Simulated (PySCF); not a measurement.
**cis-1,2-difluoroethene (C₂H₂F₂): NMR shifts and spin-spin couplings**

Wanted: the NMR shifts and spin-spin couplings of cis-1,2-difluoroethene (C₂H₂F₂) (`F/C=C\F`), by calculation.

Computed with PySCF 2.14.0, with density-fitted response routines of our own, on a single molecule in the gas phase. Atoms are numbered from 0 throughout.

## Step 1: Starting geometry

6 atoms, charge 0, multiplicity 1; geometry from: GFN2-xTB.

Bonds of the start (Å): F0–C1 1.33, C1–C2 1.32, C2–F3 1.33, C1–H4 1.08, C2–H5 1.08.

## Step 2: Shielding tensors: PBE0/pcSseg-1

What the job is given:

```
{"job": {"kind": "nmr", "xc": "PBE0", "basis": "pcSseg-1"}, "charge": 0, "multiplicity": 1}
F     -1.384483     1.050685     0.165048
C     -0.646943    -0.061373     0.135506
C      0.649153    -0.074612    -0.119832
F      1.365310     1.021884    -0.377527
H     -1.215087    -0.954748     0.342315
H      1.235171    -0.979845    -0.140787
```

Level: GIAO PBE0/pcSseg-1 NMR shielding, non-relativistic, gas phase.

**Question.** This job is followed by: B3LYP/pcJ-1 indirect spin-spin coupling, non-relativistic, gas phase. What will the session give for the following? 13C shifts against TMS (PBE0/pcSseg-1, means over atoms taken as alike); 1H shifts against TMS (PBE0/pcSseg-1, means over atoms taken as alike); 19F shifts against CFCl3 (PBE0/pcSseg-1, means over atoms taken as alike); largest coupling of the table (B3LYP/pcJ-1).

The runs gave:

| quantity | value |
| --- | --- |
| 13C shifts against TMS (PBE0/pcSseg-1, means over atoms taken as alike) | 145.6 ppm |
| 1H shifts against TMS (PBE0/pcSseg-1, means over atoms taken as alike) | 6.46 ppm |
| 19F shifts against CFCl3 (PBE0/pcSseg-1, means over atoms taken as alike) | -165.2 ppm |
| measured, and computed on the same scale | F0 δ -165.0, -165.2 ppm |
| largest coupling of the table (B3LYP/pcJ-1) | 1J(F,C) F0–C1, -330.7 Hz |

What this shows: At PBE0/pcSseg-1: The widest tensor belongs to F0, F3: span 220 ppm, with a paramagnetic part of -134 ppm. The one measured 19F shift is missed by -0.2 ppm (computed less measured, unscaled). Vibration, temperature and solvent are missing from the calculation, so part of the miss against the measured shifts is not the functional's. Of the pairs tabulated at B3LYP/pcJ-1, F0–C1 (mean over like pairs) couples most strongly (-330.7 Hz; Fermi contact -326.4 Hz). Density functionals describe couplings to fluorine poorly, F–F couplings above all, so those rows are rough. The 2 measured couplings differ from the computed sizes by 7.9 Hz on average; vibrational averaging and surroundings are not included.

**Sources of the measured values.**

G. Saielli, R. Bini, A. Bagno, Computational 19F NMR. 2. Organic compounds, RSC Adv. 2014, ESI (exp. from Berger-Braun-Kalinowski 1994 and Everett 1995) reports: 19F shift of F0, F3 against CFCl3 (phase not stated) -165 ppm.

Wall-clock times with 6 atoms in the input: PBE0/pcSseg-1 NMR shielding, 2.7 s; B3LYP/pcJ-1 indirect spin-spin coupling, 5.6 s. They ran on one thread (processor not recorded). The times give a sense of scale, and aren't a controlled comparison.
